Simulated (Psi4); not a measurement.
# revPBE/def2-TZVPP run of CH3Cl (chloromethane)

What is the energy change on altering one bond length of CH3Cl (chloromethane) at revPBE/def2-TZVPP? 

The results are computed with Psi4 1.11.

1 further run of the same task is left out (it didn't finish).

**What was measured.**

NIST CCCBDB quotes, for the gas: dipole moment 1.87 D.

How close the calculation comes is told below.

### Step 1. The structure to begin with

The species is CH3Cl (5 atoms), meant as a singlet with charge 0. SMILES: `CCl`. The coordinates come from a PBE0-D4/def2-TZVP relaxation.

Bond lengths: C1–Cl2 1.773 Å, C1–H3 1.087 Å, C1–H4 1.088 Å, C1–H5 1.088 Å. Angles: Cl2–C1–H3 108.7°, Cl2–C1–H4 108.7°, Cl2–C1–H5 108.6°, H3–C1–H4 110.3°, H3–C1–H5 110.3°, H4–C1–H5 110.3°.

### Step 2. The energy at revPBE/def2-TZVPP

Input file ch3cl.json:

```json
{
 "schema_name": "qcschema_input",
 "schema_version": 1,
 "molecule": {
  "schema_name": "qcschema_molecule",
  "schema_version": 2,
  "symbols": ["C", "Cl", "H", "H", "H"],
  "geometry": [-0.22846789, 0.01889726, 0.09694295, 2.77676357, -0.54953236, -1.27084082, -0.538194, -1.35191007, 1.59625166, -1.66295899, -0.18349241, -1.36079178, -0.25284536, 1.92695373, 0.86001436],
  "molecular_charge": 0,
  "molecular_multiplicity": 1,
  "fix_symmetry": "c1"
 },
 "driver": "energy",
 "model": {
  "method": "revpbe",
  "basis": "def2-TZVPP"
 },
 "keywords": {
  "puream": true,
  "e_convergence": 1e-09,
  "d_convergence": 1e-08,
  "scf_type": "pk",
  "dft_radial_points": 99,
  "dft_spherical_points": 590,
  "scf_properties": ["QUADRUPOLE", "DIPOLE", "LOWDIN_CHARGES"]
 }
}
```

Run with:

```console
$ psi4 --qcschema ch3cl.json -n 1 --memory 1600MB
```

stdout (excerpt; [...] marks lines left out):

```text
[...]
  Running in c1 symmetry.
[...]
  Nuclear repulsion =   51.538287124093053
[...]
  Multiplicity = 1
[...]
  Nalpha       = 13
  Nbeta        = 13
[...]
    Number of basis functions: 115
[...]
   @RKS iter   1:  -499.78660683674764   -5.96182e-02   6.46959e-03 ADIIS/DIIS
[...]
   @RKS iter  10:  -500.04356424932132   -2.91607e-11   4.21611e-09 DIIS
[...]
    Orbital Energies [Eh]
    ---------------------
    Doubly Occupied:
       1A   -100.663510     2A     -9.945554     3A     -9.164882
       4A     -6.983120     5A     -6.972029     6A     -6.972029
       7A     -0.778104     8A     -0.611674     9A     -0.402141
      10A     -0.402119    11A     -0.375459    12A     -0.255247
      13A     -0.255243
[...]
  @RKS Final Energy:  -500.04356424932132
   => Energetics <=
    Nuclear Repulsion Energy =             51.5382871240930527
    One-Electron Energy =                -790.8583685302982076
    Two-Electron Energy =                 273.9769938526243322
    DFT Exchange-Correlation Energy =     -34.7004766957404556
    Empirical Dispersion Energy =           0.0000000000000000
    VV10 Nonlocal Energy =                  0.0000000000000000
    Total Energy =                       -500.0435642493213209
[...]
 Multipole Moments:
 ------------------------------------------------------------------------------------
     Multipole            Electronic (a.u.)      Nuclear  (a.u.)        Total (a.u.)
 ------------------------------------------------------------------------------------
 L = 1.  Multiply by 2.5417464519 to convert [e a0] to [Debye]
 Dipole X            :          3.7699014           -4.4075765           -0.6376750
 Dipole Y            :         -0.7132088            0.8338383            0.1206295
 Dipole Z            :         -1.7156724            2.0058950            0.2902226
 Magnitude           :                                                    0.7109220
 L = 2.  Multiply by 1.3450342976 to convert [e a0^2] to [Debye ang]
 Quadrupole XX       :        -76.4032128           62.8780088          -13.5252041
 Quadrupole XY       :         10.5901155          -10.8179676           -0.2278521
[...]
```

The result, in JSON:

```text
{
 "driver": "energy",
 "model": {
  "method": "revpbe",
  "basis": "def2-TZVPP"
 },
 "success": true,
 "return_result": -500.0435642493213,
 "properties": {
  "calcinfo_nbasis": 115,
  "calcinfo_nmo": 115,
  "calcinfo_nalpha": 13,
  "calcinfo_nbeta": 13,
  "calcinfo_natom": 5,
  "nuclear_repulsion_energy": 51.53828712409305,
  "return_energy": -500.0435642493213,
  "scf_one_electron_energy": -790.8583685302982,
  "scf_two_electron_energy": 273.97699385262433,
  "scf_xc_energy": -34.700476695740456,
  "scf_dipole_moment": [-0.6376750254846972, 0.12062947080484765, 0.2902226097386662],
  "scf_total_energy": -500.0435642493213,
  "scf_iterations": 10
 }
}
```

It took 22 s on 1 thread of Intel Xeon Platinum 8259CL at 2.50GHz (Skylake/Cascade Lake), shared host; peak memory 0.68 GiB.

### Step 3. The distorted shape at the same level

Input file ch3cl.inp:

```
memory 1.6 GB

molecule system {
  0 1
  C     -0.038947     0.372715    -0.345416
  Cl     1.551353     0.071915    -1.069216
  H     -0.284800    -0.715400     0.844700
  H     -0.798047     0.265615    -1.116816
  H     -0.051847     1.382415     0.058384
  units angstrom
  symmetry c1
}

set {
  basis def2-TZVPP
  puream true
  e_convergence 1e-09
  d_convergence 1e-08
  scf_type pk
  dft_radial_points 99
  dft_spherical_points 590
}

result = energy("revpbe")
print_variables()
```

Run with:

```console
$ psi4 -n 1 ch3cl.inp ch3cl.out
```

ch3cl.out (excerpt; [...] marks lines left out):

```text
[...]
  Running in c1 symmetry.
[...]
  Nuclear repulsion =   49.878094307413228
[...]
  Multiplicity = 1
[...]
  Nalpha       = 13
  Nbeta        = 13
[...]
    Number of basis functions: 115
[...]
   @RKS iter   1:  -499.70283004331350   -8.67018e-02   6.38156e-03 DIIS/ADIIS
[...]
   @RKS iter  12:  -499.97445542317212   -4.43379e-12   3.10682e-09 DIIS
[...]
    Orbital Energies [Eh]
    ---------------------
    Doubly Occupied:
       1A   -100.674284     2A     -9.984413     3A     -9.175184
       4A     -6.993383     5A     -6.982729     6A     -6.982132
       7A     -0.781852     8A     -0.598578     9A     -0.407714
      10A     -0.385454    11A     -0.343323    12A     -0.262332
      13A     -0.251539
[...]
  @RKS Final Energy:  -499.97445542317212
   => Energetics <=
    Nuclear Repulsion Energy =             49.8780943074132281
    One-Electron Energy =                -787.4076195939146601
    Two-Electron Energy =                 272.1220976457182132
    DFT Exchange-Correlation Energy =     -34.5670277823888910
    Empirical Dispersion Energy =           0.0000000000000000
    VV10 Nonlocal Energy =                  0.0000000000000000
    Total Energy =                       -499.9744554231721168
[...]
 Multipole Moments:
 ------------------------------------------------------------------------------------
     Multipole            Electronic (a.u.)      Nuclear  (a.u.)        Total (a.u.)
 ------------------------------------------------------------------------------------
 L = 1.  Multiply by 2.5417464519 to convert [e a0] to [Debye]
 Dipole X            :          3.9784216           -4.4812708           -0.5028493
 Dipole Y            :         -0.2876054            0.5076751            0.2200696
 Dipole Z            :         -2.2525100            2.3626328            0.1101228
 Magnitude           :                                                    0.5598348
[...]
```

It took 26 s on 1 thread of Intel Xeon Platinum 8259CL at 2.50GHz (Skylake/Cascade Lake), shared host; peak memory 0.68 GiB.

### Step 4. Results

Level: revPBE/def2-TZVPP.

| quantity | value |
| --- | --- |
| first shape: total energy | -500.04356 Eh |
| first shape: dipole moment | 1.81 D |
| first shape: HOMO energy | -6.95 eV |
| first shape: LUMO energy | -0.17 eV |
| first shape: HOMO–LUMO gap | 6.78 eV |
| distorted shape: total energy | -499.97446 Eh |
| distorted shape: dipole moment | 1.42 D |
| distorted shape: HOMO energy | -6.84 eV |
| distorted shape: LUMO energy | -1.72 eV |
| distorted shape: HOMO–LUMO gap | 5.12 eV |
| energy change with the C1–H3 bond stretched from 1.087 to 1.631 Å | 1.881 eV |

What this shows: With the C1–H3 bond stretched from 1.087 to 1.631 Å the energy rises by 1.88 eV (181 kJ/mol). The first shape isn't relaxed at this level, so the change isn't measured from a minimum. The measured dipole moment is 1.87 D (NIST CCCBDB); the computed value is 0.06 D (3 %) too low.
